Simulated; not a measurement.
# CHPSi+ (doublet): correlated methods under varied settings

Aim: run CHPSi+ (doublet) at one geometry under a spread of methods and options, and see what each costs and gives.

The runs use an electronic-structure code, Gaussian basis; the settings change from run to run.

26 further runs of the same task are left out: 9 that didn't finish, 17 set aside as unsound or not needed.

## (1) What is computed

The geometry is a PBE0/def2-TZVP stationary point (not a proven minimum) of the parent state, kept for this charge and spin.

4 atoms, charge 1, spin multiplicity 2.

Atoms are counted from 1 here; the program's logs count them from 0.

Bond lengths: C1–P2 1.665 Å, C1–Si3 1.735 Å, P2–H4 1.429 Å. Angles: P2–C1–Si3 173.1°, C1–P2–H4 97.1°.

As a file:

```xyz
4
CHPSi
C     0.00000   -0.06772   -0.06402
P     0.00000    0.08463    1.59359
Si    0.00000   -0.01731   -1.79823
H     0.00000   -1.31121    1.89859
```

## (2) NEVPT2(7,4)/6-31G

Input file in.yaml:

```yaml
crystal:
  periodic: [false, false, false]
  atoms:
    - {symbol: C, position_ang: [0.000000, -0.067716, -0.064015]}
    - {symbol: P, position_ang: [0.000000, 0.084627, 1.593591]}
    - {symbol: Si, position_ang: [0.000000, -0.017314, -1.798234]}
    - {symbol: H, position_ang: [0.000000, -1.311212, 1.898587]}
basis:
  gaussian: {orbitals: 6-31G}
total_charge: 1
magnetization: {spin_polarized: false, initial_magnetization: 1}
correlation: {method: sc_nevpt2, electrons: all, active_space: {window: {electrons: 7, orbitals: 4}}}
scf: {lower_state_search: light}
```

Run with:

```console
dft run in.yaml --threads 1 --pin off --events-out ev --progress --plain --max-ram 2393MiB
```

Log:

```text
Functional definition: HF
  name "HF"
  cite "Fock, Z. Phys. 61, 126 (1930) doi:10.1007/BF01340294"
  parent pbe
  exchange = exact_x
  correlation = 0
439 factors; integrals over basis functions are off by at most 2.5e-4 eV
mean field evaluation 1: about -18162.5810 eV, gradient 3.5e1 eV
mean field evaluation 2: about -18162.5878 eV, gradient 3.5e1 eV
mean field evaluation 4: about -18166.6075 eV, gradient 2.7e0 eV
mean field evaluation 8: about -18166.8368 eV, gradient 1.9e-1 eV
mean field evaluation 16: about -18157.8496 eV, gradient 5.3e0 eV
mean field evaluation 32: about -18164.9684 eV, gradient 8.2e-6 eV
mean field evaluation 64: about -18157.8496 eV, gradient 5.3e0 eV
mean field evaluation 96: about -18166.8204 eV, gradient 9.3e-1 eV
mean field -18166.83752558 eV, -667.6189651404 hartree, gradient 3.1e-6 eV, S^2 0.750000; 11 other end points of the search recorded, 0 dependent functions left out
reference -18166.83752558 eV, -667.6189651404 hartree; 18, 17 occupied and 19, 20 virtual orbitals, 439 factors
state -18166.83752558 eV, -667.6189651404 hartree
state -18166.83752558 eV, -667.6189651404 hartree; corrected -18171.36134130 eV, -667.7852123015 hartree
WARN: 3 active orbitals are nearly empty or full. The corrections depend on them more than the energy does, and are more stable in an active space without them
Total energy: -18171.36134130 eV, -667.7852123015 hartree
```

Run time: 8 s. Hardware: 1 thread of Intel Xeon at 2.50GHz, shared host.

From the report: 3 determinants; active occupations 2.00, 2.00, 2.00, 1.00. The report marks this result as in doubt.

## (3) CISD/STO-3G

Input file in.yaml:

```yaml
crystal:
  periodic: [false, false, false]
  atoms:
    - {symbol: C, position_ang: [0.000000, -0.067716, -0.064015]}
    - {symbol: P, position_ang: [0.000000, 0.084627, 1.593591]}
    - {symbol: Si, position_ang: [0.000000, -0.017314, -1.798234]}
    - {symbol: H, position_ang: [0.000000, -1.311212, 1.898587]}
basis:
  gaussian: {orbitals: STO-3G, point_charges: [{charge: -0.50, position_ang: [4.989, 0.896, 0.220]}]}
total_charge: 1
magnetization: {spin_polarized: false, initial_magnetization: 1}
correlation: {active_space: {ras: {orbitals: [6, 1, 6], electrons: 13, max_holes: 2, max_particles: 2}, fixed_orbitals: true}}
```

Same command.

Log:

```text
Functional definition: HF
  name "HF"
  cite "Fock, Z. Phys. 61, 126 (1930) doi:10.1007/BF01340294"
  parent pbe
  exchange = exact_x
  correlation = 0
267 factors; integrals over basis functions are off by at most 2.6e-5 eV
mean field evaluation 1: about -17964.0040 eV, gradient 2.0e1 eV
mean field evaluation 2: about -17964.0348 eV, gradient 2.0e1 eV
mean field evaluation 4: about -17966.0144 eV, gradient 2.0e0 eV
mean field evaluation 8: about -17966.1234 eV, gradient 1.2e-1 eV
mean field evaluation 16: about -17964.5675 eV, gradient 4.5e0 eV
mean field evaluation 32: about -17962.9557 eV, gradient 6.3e0 eV
mean field -17966.12312005 eV, -660.2428467864 hartree, gradient 9.1e-6 eV, S^2 0.750000; 4 other end points of the search recorded, 0 dependent functions left out
reference -17966.12312005 eV, -660.2428467864 hartree; 18, 17 occupied and 6, 7 virtual orbitals, 267 factors
state -17970.39744405 eV, -660.3999252960 hartree
Total energy: -17970.39744405 eV, -660.3999252960 hartree
```

Run time: 1.5 s. Hardware: 1 thread of Intel Xeon at 2.50GHz, shared host.

From the report: 3,559 determinants.

## (4) CISD/cc-pVDZ

Input file in.yaml:

```yaml
crystal:
  periodic: [false, false, false]
  atoms:
    - {symbol: C, position_ang: [0.000000, -0.067716, -0.064015]}
    - {symbol: P, position_ang: [0.000000, 0.084627, 1.593591]}
    - {symbol: Si, position_ang: [0.000000, -0.017314, -1.798234]}
    - {symbol: H, position_ang: [0.000000, -1.311212, 1.898587]}
basis:
  gaussian: {orbitals: cc-pVDZ}
total_charge: 1
magnetization: {spin_polarized: false, initial_magnetization: 1}
correlation: {active_space: {ras: {orbitals: [6, 1, 37], electrons: 13, max_holes: 2, max_particles: 2}, fixed_orbitals: true}}
accuracy: high
```

Same command.

Log:

```text
Functional definition: HF
  name "HF"
  cite "Fock, Z. Phys. 61, 126 (1930) doi:10.1007/BF01340294"
  parent pbe
  exchange = exact_x
  correlation = 0
1150 factors; integrals over basis functions are off by at most 3.9e-9 eV
mean field evaluation 1: about -18164.9520 eV, gradient 3.8e1 eV
mean field evaluation 2: about -18164.9641 eV, gradient 3.8e1 eV
mean field evaluation 4: about -18169.8208 eV, gradient 3.4e0 eV
mean field evaluation 8: about -18170.1150 eV, gradient 4.2e-1 eV
mean field evaluation 16: about -18170.1188 eV, gradient 8.0e-7 eV
mean field evaluation 32: about -18168.2592 eV, gradient 9.7e-1 eV
mean field evaluation 64: about -18169.8587 eV, gradient 4.4e0 eV
mean field -18170.11884386 eV, -667.7395513630 hartree, gradient 2.3e-8 eV, S^2 0.750000; 8 other end points of the search recorded, 0 dependent functions left out
reference -18170.11884386 eV, -667.7395513630 hartree; 18, 17 occupied and 37, 38 virtual orbitals, 1150 factors
state -18177.78759542 eV, -668.0213727846 hartree
Total energy: -18177.78759542 eV, -668.0213727846 hartree
```

It took 22 s on 1 thread of Intel Xeon at 2.50GHz, shared host.

From the report: 67,617 determinants.

## (5) CCSD on ROHF/cc-pVDZ

Changes to in.yaml since step 4:

```diff
@@ -8,6 +8,6 @@
 basis:
-  gaussian: {orbitals: cc-pVDZ}
+  gaussian: {orbitals: cc-pVDZ, point_charges: [{charge: 0.50, position_ang: [4.345, 0.275, -0.298]}]}
 total_charge: 1
 magnetization: {spin_polarized: false, initial_magnetization: 1}
-correlation: {active_space: {ras: {orbitals: [6, 1, 37], electrons: 13, max_holes: 2, max_particles: 2}, fixed_orbitals: true}}
+correlation: {method: ccsd, electrons: outside_noble_gas}
 accuracy: high
```

Same command.

Log:

```text
Functional definition: HF
  name "HF"
  cite "Fock, Z. Phys. 61, 126 (1930) doi:10.1007/BF01340294"
  parent pbe
  exchange = exact_x
  correlation = 0
1151 factors; integrals over basis functions are off by at most 3.9e-9 eV
mean field evaluation 1: about -18163.2613 eV, gradient 3.9e1 eV
mean field evaluation 2: about -18163.2735 eV, gradient 3.9e1 eV
mean field evaluation 4: about -18168.3085 eV, gradient 3.4e0 eV
mean field evaluation 8: about -18168.6118 eV, gradient 4.2e-1 eV
mean field evaluation 16: about -18168.6158 eV, gradient 8.2e-7 eV
mean field evaluation 32: about -18168.4767 eV, gradient 1.6e0 eV
mean field evaluation 64: about -18166.6838 eV, gradient 2.0e-2 eV
mean field evaluation 96: about -18163.7468 eV, gradient 1.9e1 eV
mean field evaluation 128: about -18161.9240 eV, gradient 4.7e0 eV
mean field evaluation 160: about -18166.9333 eV, gradient 1.4e-1 eV
mean field evaluation 192: about -18166.6838 eV, gradient 7.8e-4 eV
mean field evaluation 224: about -18155.0297 eV, gradient 3.1e1 eV
mean field evaluation 256: about -18162.0483 eV, gradient 3.1e-3 eV
mean field -18168.61581412 eV, -667.6843160389 hartree, gradient 2.4e-8 eV, S^2 0.750000; 7 other end points of the search recorded, 0 dependent functions left out
mean field evaluation 288: about -18168.6094 eV, gradient 1.5e0 eV
mean field evaluation 320: about -18168.7343 eV, gradient 2.1e0 eV
determinant -18168.61581412 eV, -667.6843160389 hartree, with singles and doubles -18177.34612181 eV, -668.0051489288 hartree
determinant -18166.93199879 eV, -667.6224369668 hartree, with singles and doubles -18175.37344628 eV, -667.9326544403 hartree
determinant -18166.68377826 eV, -667.6133150306 hartree, with singles and doubles -18175.67041933 eV, -667.9435679984 hartree
11 core orbitals not correlated: weight in the atoms' cores, before any rotation towards them, 1.000 or more for the frozen orbitals, at most 0.000 for the correlated occupied ones
reference -18168.61581412 eV, -667.6843160389 hartree; 7, 6 occupied and 37, 38 virtual orbitals, 1151 factors
second order -7.50741294 eV of doubles, -0.05531420 eV of singles
cycle   1  -8.73016749 eV  change    1.4e-4 eV  update   4.0e-3
cycle   2  -8.73240116 eV  change   -2.2e-3 eV  update   3.1e-3
cycle   3  -8.73206806 eV  change    3.3e-4 eV  update   2.0e-3
cycle   4  -8.73305575 eV  change   -9.9e-4 eV  update   1.1e-3
cycle   5  -8.73489829 eV  change   -1.8e-3 eV  update   4.9e-4
cycle   6  -8.73569164 eV  change   -7.9e-4 eV  update   3.2e-4
cycle   7  -8.73521264 eV  change    4.8e-4 eV  update   2.0e-4
cycle   8  -8.73511514 eV  change    9.8e-5 eV  update   7.5e-5
cycle   9  -8.73511546 eV  change   -3.3e-7 eV  update   3.5e-5
cycle  10  -8.73512169 eV  change   -6.2e-6 eV  update   1.2e-5
cycle  11  -8.73512794 eV  change   -6.2e-6 eV  update   5.2e-6
cycle  12  -8.73512325 eV  change    4.7e-6 eV  update   2.9e-6
cycle  13  -8.73512257 eV  change    6.8e-7 eV  update   1.5e-6
cycle  14  -8.73512252 eV  change    5.1e-8 eV  update   8.0e-7
cycle  15  -8.73512296 eV  change   -4.4e-7 eV  update   4.1e-7
cycle  16  -8.73512318 eV  change   -2.2e-7 eV  update   1.7e-7
cycle  17  -8.73512318 eV  change    5.8e-9 eV  update   9.6e-8
cycle  18  -8.73512315 eV  change    3.2e-8 eV  update   6.2e-8
cycle  19  -8.73512313 eV  change    1.4e-8 eV  update   4.4e-8
cycle  20  -8.73512284 eV  change    2.9e-7 eV  update   1.6e-7
cycle  21  -8.73512284 eV  change    2.5e-9 eV  update   6.1e-8
cycle  22  -8.73512281 eV  change    3.2e-8 eV  update   3.1e-8
cycle  23  -8.73512281 eV  change  -6.1e-10 eV  update   1.6e-8
cycle  24  -8.73512282 eV  change   -5.6e-9 eV  update   7.9e-9
cycle  25  -8.73512282 eV  change  -6.3e-10 eV  update   4.0e-9
cycle  26  -8.73512282 eV  change  -6.9e-10 eV  update   2.2e-9
cycle  27  -8.73512282 eV  change    1.0e-9 eV  update   1.3e-9
Total energy: -18177.35093694 eV, -668.0053258816 hartree
```

Wall time 33 s (1 thread of Intel Xeon at 2.50GHz, shared host).

From the report: correlation -8.7351 eV; T1 0.041; largest double amplitude 0.09.

## (6) MP2 on ROHF/cc-pVDZ

Changes to in.yaml since step 5:

```diff
@@ -8,6 +8,5 @@
 basis:
-  gaussian: {orbitals: cc-pVDZ, point_charges: [{charge: 0.50, position_ang: [4.345, 0.275, -0.298]}]}
+  gaussian: {orbitals: cc-pVDZ}
 total_charge: 1
 magnetization: {spin_polarized: false, initial_magnetization: 1}
-correlation: {method: ccsd, electrons: outside_noble_gas}
-accuracy: high
+correlation: {method: mp2, electrons: outside_noble_gas}
```

Same command.

Log:

```text
Functional definition: HF
  name "HF"
  cite "Fock, Z. Phys. 61, 126 (1930) doi:10.1007/BF01340294"
  parent pbe
  exchange = exact_x
  correlation = 0
553 factors; integrals over basis functions are off by at most 1.3e-3 eV
mean field evaluation 1: about -18164.9576 eV, gradient 3.8e1 eV
mean field evaluation 2: about -18164.9651 eV, gradient 3.8e1 eV
mean field evaluation 4: about -18169.8209 eV, gradient 3.4e0 eV
mean field evaluation 8: about -18170.1184 eV, gradient 2.0e-1 eV
mean field evaluation 16: about -18168.0878 eV, gradient 1.3e0 eV
mean field evaluation 32: about -18168.1451 eV, gradient 1.8e-1 eV
mean field -18170.11877961 eV, -667.7395490017 hartree, gradient 2.9e-6 eV, S^2 0.750000; 6 other end points of the search recorded, 0 dependent functions left out
mean field evaluation 64: about -18166.7513 eV, gradient 2.3e1 eV
mean field evaluation 96: about -18168.3697 eV, gradient 7.9e0 eV
mean field evaluation 128: about -18168.7367 eV, gradient 5.2e-2 eV
11 core orbitals not correlated: weight in the atoms' cores, before any rotation towards them, 1.000 or more for the frozen orbitals, at most 0.000 for the correlated occupied ones
reference -18170.11877961 eV, -667.7395490017 hartree; 7, 6 occupied and 37, 38 virtual orbitals, 553 factors
second order -7.51110297 eV of doubles, -0.05504344 eV of singles
Total energy: -18177.68492602 eV, -668.0175997539 hartree
```

Wall time 16 s (1 thread of Intel Xeon at 2.50GHz, shared host).

[end of part 1 of 2]
